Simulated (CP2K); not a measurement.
# CH3N (methanimine) at PBE/DZVP-MOLOPT-SR-GTH (core potential)

Aim: the energy change on altering one bond length of CH3N (methanimine) at PBE/DZVP-MOLOPT-SR-GTH (core potential), from 2 runs. 

Program for the calculation: CP2K 2026.2.

2 further runs of the same task are left out: 1 that didn't finish, 1 set aside as unsound or not needed.

**What was measured.**

From NIST CCCBDB, for the gas: dipole moment 2 D.

How close the calculation comes is told below.

**1. The structure to begin with**

The species is CH3N (5 atoms), meant as a singlet with charge 0. SMILES: `C=N`. Geometry: relaxed at PBE0-D4/def2-TZVP.

Bond lengths: C1–N2 1.261 Å, C1–H3 1.096 Å, C1–H4 1.092 Å, N2–H5 1.021 Å. Angles: C1–N2–H5 111.0°, N2–C1–H3 124.9°, N2–C1–H4 118.8°, H3–C1–H4 116.3°.

**2. The energy at PBE/DZVP-MOLOPT-SR-GTH (core potential)**

molecule.xyz

```xyz
5

C     -0.037200    -0.386500     0.038000
N      0.623200     0.654300    -0.225900
H     -1.090200    -0.400600     0.342700
H      0.457500    -1.356900    -0.036200
H      0.046700     1.489800    -0.118600
```

calc.inp

```
&global
    project calc
    run_type ENERGY
    print_level MEDIUM
&end global
&force_eval
    method QS
    &dft
        basis_set_file_name BASIS_MOLOPT
        potential_file_name GTH_POTENTIALS
        &qs
            method GPW
            eps_default 1.0E-10
        &end qs
        ! real-space grids
        &mgrid
            cutoff 400
            rel_cutoff 50
            ngrids 4
        &end mgrid
        ! no periodic images
        &poisson
            periodic NONE
            poisson_solver MULTIPOLE
        &end poisson
        &scf
            scf_guess ATOMIC
            eps_scf 1.0E-06
            max_scf 150
            added_mos 5
            &diagonalization
                algorithm STANDARD
            &end diagonalization
            &mixing
                method DIRECT_P_MIXING
                alpha 0.4
            &end mixing
        &end scf
        &xc
            &xc_functional PBE
            &end xc_functional
        &end xc
        ! extra output
        &print
            &moments
                periodic F
                reference COM
                max_moment 1
            &end moments
            &mo ON
                energies T
                occupation_numbers T
                ndigits 6
                &each
                    qs_scf 0
                &end each
                add_last NUMERIC
            &end mo
            &hirshfeld OFF
            &end hirshfeld
        &end print
    &end dft
    ! atoms, cell and kinds
    &subsys
        ! box in angstrom
        &cell
            abc 8.7 9.8 7.6
            periodic NONE
        &end cell
        &topology
            coord_file_name molecule.xyz
            coord_file_format XYZ
            &center_coordinates
            &end center_coordinates
        &end topology
        &kind C
            basis_set DZVP-MOLOPT-SR-GTH-q4
            potential GTH-PBE-q4
        &end kind
        &kind N
            basis_set DZVP-MOLOPT-SR-GTH-q5
            potential GTH-PBE-q5
        &end kind
        &kind H
            basis_set DZVP-MOLOPT-SR-GTH-q1
            potential GTH-PBE-q1
        &end kind
    &end subsys
&end force_eval
```

Run with:

```console
$ OMP_NUM_THREADS=1 cp2k.psmp -i calc.inp -o calc.out
```

Log:

```text
CP2K| version string:                                       CP2K version 2026.2
[...]
 GLOBAL| Method name                                                        CP2K
[...]
 GLOBAL| Run type                                                         ENERGY
[...]
 DFT| Spin restricted Kohn-Sham (RKS) calculation                            RKS
 DFT| Multiplicity                                                             1
[...]
 DFT| Charge                                                                   0
[...]
 FUNCTIONAL| PBE:
 QS| Method:                                                                 GPW
[...]
 QS| Density cutoff [a.u.]:                                                200.0
[...]
 QS| Relative density cutoff [a.u.]:                                        25.0
[...]
                             - Atoms:                                          5
[...]
                             - Spherical basis functions:                     41
[...]
 Number of electrons:                                                         12
[...]
     1 P_Mix/Diag. 0.40E+00    0.8     0.90329629       -16.8743991752 -1.69E+01
[...]
    14 DIIS/Diag.  0.30E-06    0.8     0.00000024       -17.3822831779 -1.66E-12
  *** SCF run converged in    14 steps ***
[...]
  Overlap energy of the core charge distribution:               0.00000121575998
  Self energy of the core charge distribution:                -42.41704864311878
  Core Hamiltonian energy:                                     12.94573338433169
  Hartree energy:                                              17.39904495577383
  Exchange-correlation energy:                                 -5.31001409068560
  Total energy:                                               -17.38228317793889
[...]
                     Mulliken Population Analysis
 #  Atom  Element  Kind  Atomic population                           Net charge
       1     C        1          4.003628                             -0.003628
       2     N        2          5.228811                             -0.228811
       3     H        3          0.939816                              0.060184
       4     H        3          0.932930                              0.067070
       5     H        3          0.894816                              0.105184
 # Total charge                             12.000000                 -0.000000
[...]
  Dipole moment [Debye]
    X= -0.1866263E+01 Y= -0.3842884E+00 Z=  0.5690647E+00  Total=      1.9885800
 ENERGY| Total FORCE_EVAL ( QS ) energy [hartree]            -17.382283177938888
[...]
```

Run time: 13 s. Hardware: 1 thread of Arm Neoverse V1, shared host; peak memory 0.56 GiB.

**3. The distorted shape**

job.inp

```
&GLOBAL
   PROJECT_NAME job
   RUN_TYPE ENERGY
   PRINT_LEVEL MEDIUM
&END

&FORCE_EVAL
   METHOD QUICKSTEP
   &DFT
      BASIS_SET_FILE_NAME BASIS_MOLOPT
      POTENTIAL_FILE_NAME GTH_POTENTIALS
      &QS
         METHOD GPW
         EPS_DEFAULT 1.0E-10
      &END
      &MGRID
         CUTOFF 400
         REL_CUTOFF 50
         NGRIDS 4
      &END
      &POISSON
         PERIODIC NONE
         POISSON_SOLVER MULTIPOLE
      &END
      &SCF
         SCF_GUESS ATOMIC
         EPS_SCF 1.0E-06
         MAX_SCF 50
         &OT
            MINIMIZER DIIS
            PRECONDITIONER FULL_ALL
         &END
         &OUTER_SCF
            EPS_SCF 1.0E-06
            MAX_SCF 5
         &END
      &END
      &XC
         &XC_FUNCTIONAL PBE
         &END
      &END
      &PRINT
         &MOMENTS
            PERIODIC F
            REFERENCE COM
            MAX_MOMENT 1
         &END
         &MO_CUBES
            NLUMO 5
            NHOMO -1
            WRITE_CUBE F
         &END
         &HIRSHFELD OFF
         &END
      &END
   &END
   &SUBSYS
      &CELL
         ABC 8.9 10.2 7.6
         PERIODIC NONE
      &END
      &COORD
         C     -0.235299    -0.698706     0.117161
         N      0.623200     0.654300    -0.225900
         H     -1.288299    -0.712806     0.421861
         H      0.259401    -1.669106     0.042961
         H      0.046700     1.489800    -0.118600
      &END
      &TOPOLOGY
         &CENTER_COORDINATES
         &END
      &END
      &KIND C
         BASIS_SET DZVP-MOLOPT-SR-GTH-q4
         POTENTIAL GTH-PBE-q4
      &END
      &KIND N
         BASIS_SET DZVP-MOLOPT-SR-GTH-q5
         POTENTIAL GTH-PBE-q5
      &END
      &KIND H
         BASIS_SET DZVP-MOLOPT-SR-GTH-q1
         POTENTIAL GTH-PBE-q1
      &END
   &END
&END
```

Run with:

```console
$ OMP_NUM_THREADS=1 cp2k.psmp -i job.inp > job.out 2>&1
```

Log:

```text
CP2K| version string:                                       CP2K version 2026.2
[...]
 GLOBAL| Method name                                                        CP2K
[...]
 GLOBAL| Run type                                                         ENERGY
[...]
 DFT| Spin restricted Kohn-Sham (RKS) calculation                            RKS
 DFT| Multiplicity                                                             1
[...]
 DFT| Charge                                                                   0
[...]
 FUNCTIONAL| PBE:
 QS| Method:                                                                 GPW
[...]
 QS| Density cutoff [a.u.]:                                                200.0
[...]
 QS| Relative density cutoff [a.u.]:                                        25.0
[...]
                             - Atoms:                                          5
[...]
                             - Spherical basis functions:                     41
[...]
 Number of electrons:                                                         12
[...]
     1 OT DIIS     0.15E+00    0.8     0.19405323       -16.6909434001 -1.67E+01
[...]
    18 OT DIIS     0.15E+00    0.9     0.00000044       -17.3000780376 -9.72E-12
  *** SCF run converged in    18 steps ***
[...]
  Overlap energy of the core charge distribution:               0.00000063429557
  Self energy of the core charge distribution:                -42.41704864311878
  Core Hamiltonian energy:                                     12.29695479494010
  Hartree energy:                                              17.92994012588631
  Exchange-correlation energy:                                 -5.10992494959650
  Total energy:                                               -17.30007803759329
[...]
                     Mulliken Population Analysis
 #  Atom  Element  Kind  Atomic population                           Net charge
       1     C        1          3.981763                              0.018237
       2     N        2          5.266822                             -0.266822
       3     H        3          0.930673                              0.069327
       4     H        3          0.923870                              0.076130
       5     H        3          0.896872                              0.103128
 # Total charge                             12.000000                  0.000000
[...]
  Dipole moment [Debye]
    X= -0.2069393E+01 Y= -0.8251295E+00 Z=  0.6605491E+00  Total=      2.3236938
[...]
 HOMO - LUMO gap [eV] :    3.203844
 ENERGY| Total FORCE_EVAL ( QS ) energy [hartree]            -17.300078037593295
[...]
```

Wall time 17 s (1 thread of Arm Neoverse V1, shared host); peak memory 0.58 GiB.

**4. Summary of results**

Level: PBE/DZVP-MOLOPT-SR-GTH (core potential).

| quantity | value |
| --- | --- |
| first shape: total energy | -17.38228 Eh |
| first shape: dipole moment | 1.99 D |
| first shape: HOMO energy | -6.14 eV |
| first shape: LUMO energy | -1.50 eV |
| first shape: HOMO–LUMO gap | 4.64 eV |
| distorted shape: total energy | -17.30008 Eh |
| distorted shape: dipole moment | 2.32 D |
| distorted shape: HOMO energy | -6.69 eV |
| distorted shape: LUMO energy | -3.49 eV |
| distorted shape: HOMO–LUMO gap | 3.20 eV |
| energy change with the C1–N2 bond stretched from 1.261 to 1.639 Å | 2.237 eV |

What this shows: With the C1–N2 bond stretched from 1.261 to 1.639 Å the energy rises by 2.24 eV (52 kcal/mol). The first shape isn't relaxed at this level, so the change isn't measured from a minimum. Experiment gives 2.00 D for the dipole moment (NIST CCCBDB), so the computed value is 0.01 D (0.6 %) too low.
